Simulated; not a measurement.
# SiPNH+ (triplet): correlated methods under varied settings

Aim: run SiPNH+ (triplet) at one geometry under a spread of methods and options, and see what each costs and gives.

The runs use an electronic-structure code, Gaussian basis; the settings change from run to run.

31 further runs of the same task are left out: 16 that didn't finish, 15 set aside as unsound or not needed.

## (1) What is computed

The geometry is a PBE0/def2-TZVP stationary point (not a proven minimum) of the parent state, kept for this charge and spin.

4 atoms, charge 1, spin multiplicity 3.

Atoms are counted from 1 here; the program's logs count them from 0.

Bond lengths: N1–Si2 1.684 Å, Si2–P3 2.147 Å, Si2–H4 1.486 Å. Angles: N1–Si2–P3 124.6°, N1–Si2–H4 115.7°, P3–Si2–H4 119.7°.

As a file:

```
N     0.0000   -0.6537    1.9089
Si    0.0000    0.4249    0.6154
P     0.0000   -0.1504   -1.4531
H     0.0000    1.8658    0.9782
```

## (2) BCCD on UHF/STO-3G

in.yaml reads:

```yaml
crystal:
  periodic: [false, false, false]
  atoms:
    - {symbol: N, position_ang: [0.000000, -0.653684, 1.908908]}
    - {symbol: Si, position_ang: [0.000000, 0.424943, 0.615445]}
    - {symbol: P, position_ang: [0.000000, -0.150432, -1.453120]}
    - {symbol: H, position_ang: [0.000000, 1.865832, 0.978241]}
basis:
  gaussian: {orbitals: STO-3G}
total_charge: 1
magnetization: {spin_polarized: true, initial_magnetization: 2}
correlation: {method: bccd, electrons: valence}
```

Command:

```bash
$ dft run in.yaml --threads 1 --pin off --events-out ev --progress --plain --max-ram 2393MiB
```

The log of the run:

```text
Functional definition: HF
  name "HF"
  cite "Fock, Z. Phys. 61, 126 (1930) doi:10.1007/BF01340294"
  parent pbe
  exchange = exact_x
  correlation = 0
267 factors; integrals over basis functions are off by at most 2.1e-5 eV
mean field evaluation 1: about -18385.2245 eV, gradient 4.7e1 eV
mean field evaluation 2: about -18385.2442 eV, gradient 4.7e1 eV
mean field evaluation 4: about -18404.0407 eV, gradient 1.7e1 eV
mean field evaluation 8: about -18408.7167 eV, gradient 3.5e0 eV
mean field evaluation 16: about -18409.2658 eV, gradient 1.0e-1 eV
mean field evaluation 32: about -18409.7257 eV, gradient 4.0e-1 eV
mean field evaluation 64: about -18407.7809 eV, gradient 7.6e-5 eV
mean field evaluation 96: about -18409.2498 eV, gradient 6.3e-2 eV
mean field evaluation 128: about -18409.2623 eV, gradient 1.2e-1 eV
mean field evaluation 160: about -18398.2948 eV, gradient 2.3e1 eV
mean field evaluation 192: about -18408.7330 eV, gradient 3.4e0 eV
mean field evaluation 224: about -18409.7118 eV, gradient 5.7e-1 eV
mean field evaluation 256: about -18409.4171 eV, gradient 5.0e-4 eV
mean field evaluation 288: about -18407.5806 eV, gradient 8.1e0 eV
mean field evaluation 320: about -18409.5069 eV, gradient 1.0e-3 eV
mean field evaluation 352: about -18404.4532 eV, gradient 3.6e0 eV
mean field evaluation 384: about -18409.1587 eV, gradient 6.2e-1 eV
mean field evaluation 416: about -18409.4159 eV, gradient 1.1e-2 eV
mean field evaluation 448: about -18409.0136 eV, gradient 6.4e-1 eV
mean field evaluation 480: about -18409.2327 eV, gradient 5.1e-1 eV
mean field evaluation 512: about -18409.2488 eV, gradient 5.9e-2 eV
mean field evaluation 544: about -18408.3176 eV, gradient 2.4e-1 eV
mean field evaluation 576: about -18408.2652 eV, gradient 1.9e-2 eV
mean field evaluation 608: about -18404.8012 eV, gradient 9.4e0 eV
mean field evaluation 640: about -18407.4317 eV, gradient 1.4e0 eV
mean field evaluation 672: about -18407.4271 eV, gradient 1.2e0 eV
mean field evaluation 704: about -18406.4739 eV, gradient 8.8e-1 eV
mean field evaluation 736: about -18406.1280 eV, gradient 7.8e-1 eV
mean field evaluation 768: about -18406.7012 eV, gradient 1.7e0 eV
mean field evaluation 800: about -18409.4180 eV, gradient 2.1e-2 eV
mean field evaluation 832: about -18404.4536 eV, gradient 1.4e0 eV
mean field evaluation 864: about -18404.8038 eV, gradient 2.2e0 eV
mean field evaluation 896: about -18409.7668 eV, gradient 1.2e-2 eV
mean field evaluation 928: about -18398.5551 eV, gradient 1.1e1 eV
mean field evaluation 960: about -18405.7603 eV, gradient 2.0e0 eV
mean field evaluation 992: about -18407.7896 eV, gradient 1.5e0 eV
mean field evaluation 1024: about -18399.9356 eV, gradient 1.3e1 eV
mean field evaluation 1056: about -18409.5050 eV, gradient 1.8e-2 eV
mean field evaluation 1088: about -18409.7668 eV, gradient 4.8e-3 eV
mean field evaluation 1120: about -18408.2861 eV, gradient 1.4e0 eV
mean field evaluation 1152: about -18407.1099 eV, gradient 2.2e-2 eV
mean field evaluation 1184: about -18407.9565 eV, gradient 8.0e-1 eV
mean field evaluation 1216: about -18405.6143 eV, gradient 4.9e-3 eV
mean field evaluation 1248: about -18405.6205 eV, gradient 9.5e-1 eV
mean field evaluation 1280: about -18406.5023 eV, gradient 5.6e0 eV
mean field evaluation 1312: about -18409.2916 eV, gradient 3.6e-2 eV
mean field evaluation 1344: about -18409.7668 eV, gradient 7.0e-3 eV
mean field evaluation 1376: about -18409.4158 eV, gradient 1.1e-1 eV
mean field evaluation 1408: about -18409.2076 eV, gradient 4.6e-1 eV
mean field evaluation 1440: about -18409.2488 eV, gradient 5.9e-2 eV
mean field evaluation 1472: about -18408.3217 eV, gradient 1.8e-1 eV
mean field evaluation 1504: about -18408.0295 eV, gradient 6.5e-3 eV
mean field evaluation 1536: about -18406.3812 eV, gradient 6.6e0 eV
mean field evaluation 1568: about -18407.4769 eV, gradient 1.8e-1 eV
mean field evaluation 1600: about -18405.9801 eV, gradient 6.9e0 eV
mean field evaluation 1632: about -18407.0980 eV, gradient 4.2e-1 eV
mean field evaluation 1664: about -18406.5747 eV, gradient 3.0e-1 eV
mean field evaluation 1696: about -18409.7601 eV, gradient 3.0e-1 eV
mean field evaluation 1728: about -18409.1985 eV, gradient 2.0e-1 eV
mean field evaluation 1760: about -18409.1237 eV, gradient 1.4e0 eV
mean field evaluation 1792: about -18409.4722 eV, gradient 9.0e-1 eV
mean field evaluation 1824: about -18406.4938 eV, gradient 1.8e-2 eV
mean field evaluation 1856: about -18407.4778 eV, gradient 1.1e-1 eV
mean field evaluation 1888: about -18403.3216 eV, gradient 6.3e0 eV
mean field evaluation 1920: about -18407.4777 eV, gradient 3.1e-2 eV
mean field evaluation 1952: about -18405.4619 eV, gradient 2.0e0 eV
mean field evaluation 1984: about -18409.7668 eV, gradient 8.5e-3 eV
mean field evaluation 2016: about -18407.7131 eV, gradient 5.0e-1 eV
mean field evaluation 2048: about -18408.7118 eV, gradient 4.8e-2 eV
mean field evaluation 2080: about -18406.4720 eV, gradient 4.5e-2 eV
mean field -18409.76681104 eV, -676.5464517178 hartree, gradient 2.5e-6 eV, S^2 2.948661; 37 other end points of the search recorded, 0 dependent functions left out
determinant -18409.76681104 eV, -676.5464517178 hartree, with singles and doubles -18412.60928803 eV, -676.6509108201 hartree
determinant -18409.50425615 eV, -676.5368030033 hartree, with singles and doubles -18412.00044537 eV, -676.6285362651 hartree
determinant -18409.43404859 eV, -676.5342229231 hartree, with singles and doubles -18412.34283522 eV, -676.6411188601 hartree
determinant -18409.41595121 eV, -676.5335578565 hartree, with singles and doubles -18412.34511812 eV, -676.6412027552 hartree
determinant -18409.29122121 eV, -676.5289741136 hartree, with singles and doubles -18412.47180734 eV, -676.6458584982 hartree
determinant -18409.20023435 eV, -676.5256304082 hartree, with singles and doubles -18411.78307893 eV, -676.6205481957 hartree
determinant -18408.91374611 eV, -676.5151021595 hartree, with singles and doubles -18412.26917738 eV, -676.6384119845 hartree
determinant -18408.72987582 eV, -676.5083450512 hartree, with singles and doubles -18412.06907233 eV, -676.6310582594 hartree
determinant -18408.51329454 eV, -676.5003858360 hartree, with singles and doubles -18411.99456202 eV, -676.6283200560 hartree
determinant -18408.31749091 eV, -676.4931901852 hartree, with singles and doubles -18411.97369469 eV, -676.6275531958 hartree
determinant -18408.26521926 eV, -676.4912692377 hartree, with singles and doubles -18411.35341523 eV, -676.6047583462 hartree
determinant -18408.02948422 eV, -676.4826061345 hartree, with singles and doubles -18411.67008215 eV, -676.6163956408 hartree
determinant -18407.96942277 eV, -676.4803989169 hartree, with singles and doubles -18411.51854174 eV, -676.6108266336 hartree
determinant -18407.78094995 eV, -676.4734726685 hartree, with singles and doubles -18410.12277003 eV, -676.5595329692 hartree
determinant -18407.75004851 eV, -676.4723370616 hartree, with singles and doubles -18410.55597559 eV, -676.5754529798 hartree
determinant -18407.47773708 eV, -676.4623298011 hartree, with singles and doubles -18410.02277073 eV, -676.5558580626 hartree
determinant -18407.15146037 eV, -676.4503393531 hartree, with singles and doubles -18411.92455694 eV, -676.6257474167 hartree
determinant -18407.13396484 eV, -676.4496964044 hartree, with singles and doubles -18411.96895540 eV, -676.6273790302 hartree
determinant -18407.10995373 eV, -676.4488140123 hartree, with singles and doubles -18410.29603472 eV, -676.5659003292 hartree
determinant -18406.96688821 eV, -676.4435564513 hartree, with singles and doubles -18412.21835914 eV, -676.6365444487 hartree
determinant -18406.74173886 eV, -676.4352823653 hartree, with singles and doubles -18409.30065403 eV, -676.5293207635 hartree
determinant -18406.58616764 eV, -676.4295652287 hartree, with singles and doubles -18411.21576742 eV, -676.5996998826 hartree
determinant -18406.57978397 eV, -676.4293306331 hartree, with singles and doubles -18409.58270563 eV, -676.5396859685 hartree
determinant -18406.49349816 eV, -676.4261596880 hartree, with singles and doubles -18409.58336172 eV, -676.5397100793 hartree
determinant -18406.40366755 eV, -676.4228584740 hartree, with singles and doubles -18410.77655458 eV, -676.5835591082 hartree
determinant -18409.76681104 eV, -676.5464517178 hartree, with singles and doubles -18412.75441700 eV, -676.6562442114 hartree
determinant -18409.43404859 eV, -676.5342229231 hartree, with singles and doubles -18412.63547116 eV, -676.6518730327 hartree
determinant -18409.41595121 eV, -676.5335578565 hartree, with singles and doubles -18412.70160906 eV, -676.6543035556 hartree
determinant -18409.29122121 eV, -676.5289741136 hartree, with singles and doubles -18412.55109431 eV, -676.6487722404 hartree
determinant -18408.91374611 eV, -676.5151021595 hartree, with singles and doubles -18412.44421919 eV, -676.6448446524 hartree
determinant -18408.72987582 eV, -676.5083450512 hartree, with singles and doubles -18412.12216572 eV, -676.6330094054 hartree
determinant -18406.96688821 eV, -676.4435564513 hartree, with singles and doubles -18412.46390181 eV, -676.6455679753 hartree
11 core orbitals not correlated: weight in the atoms' cores, before any rotation towards them, 1.000 or more for the frozen orbitals, at most 0.000 for the correlated occupied ones
reference -18409.76681104 eV, -676.5464517178 hartree; 8, 6 occupied and 5, 7 virtual orbitals, 267 factors
second order -1.76930895 eV of doubles, -0.00000000 eV of singles
cycle   1  -3.07045823 eV  change   -8.3e-2 eV  update   8.6e-2
cycle   2  -3.02137198 eV  change    4.9e-2 eV  update   2.9e-2
cycle   3  -2.97188250 eV  change    4.9e-2 eV  update   1.9e-2
cycle   4  -2.94695147 eV  change    2.5e-2 eV  update   1.2e-2
cycle   5  -2.93181151 eV  change    1.5e-2 eV  update   8.0e-3
cycle   6  -2.92313724 eV  change    8.7e-3 eV  update   5.4e-3
cycle   7  -2.91669926 eV  change    6.4e-3 eV  update   4.2e-3
cycle   8  -2.90935786 eV  change    7.3e-3 eV  update   3.1e-3
cycle   9  -2.90381455 eV  change    5.5e-3 eV  update   2.0e-3
cycle  10  -2.90047037 eV  change    3.3e-3 eV  update   1.2e-3
cycle  11  -2.89810009 eV  change    2.4e-3 eV  update   7.9e-4
cycle  12  -2.89675061 eV  change    1.3e-3 eV  update   4.7e-4
cycle  13  -2.89613599 eV  change    6.1e-4 eV  update   2.7e-4
cycle  14  -2.89590764 eV  change    2.3e-4 eV  update   2.0e-4
cycle  15  -2.89581056 eV  change    9.7e-5 eV  update   1.7e-4
cycle  16  -2.89584829 eV  change   -3.8e-5 eV  update   1.5e-4
cycle  17  -2.89590025 eV  change   -5.2e-5 eV  update   1.4e-4
cycle  18  -2.89595165 eV  change   -5.1e-5 eV  update   1.4e-4
cycle  19  -2.89587955 eV  change    7.2e-5 eV  update   1.3e-4
cycle  20  -2.89557089 eV  change    3.1e-4 eV  update   1.1e-4
cycle  21  -2.89528614 eV  change    2.8e-4 eV  update   6.7e-5
cycle  22  -2.89514601 eV  change    1.4e-4 eV  update   3.9e-5
cycle  23  -2.89512224 eV  change    2.4e-5 eV  update   2.1e-5
cycle  24  -2.89511363 eV  change    8.6e-6 eV  update   1.2e-5
cycle  25  -2.89511553 eV  change   -1.9e-6 eV  update   8.5e-6
cycle  26  -2.89512239 eV  change   -6.9e-6 eV  update   6.1e-6
cycle  27  -2.89512454 eV  change   -2.1e-6 eV  update   4.4e-6
WARN: the results are in doubt because among natural orbitals full CI differs from the method by -0.230 eV
Total energy: -18412.66193559 eV, -676.6528455823 hartree
In doubt: among natural orbitals full CI differs from the method by -0.230 eV
```

Wall time 23 s (1 thread of Intel Xeon at 2.50GHz, shared host).

From the report: ⟨S²⟩ of the determinant 2.949 (pure triplet: 2.00); correlation -2.8951 eV; largest double amplitude 0.24. The determinant is far from a pure spin state, so its energy mixes those of several spin states (harmless only where they are near-degenerate, as at dissociation). The program marks this result as in doubt; its last lines say why.

(Part 1 of 2 ends here.)
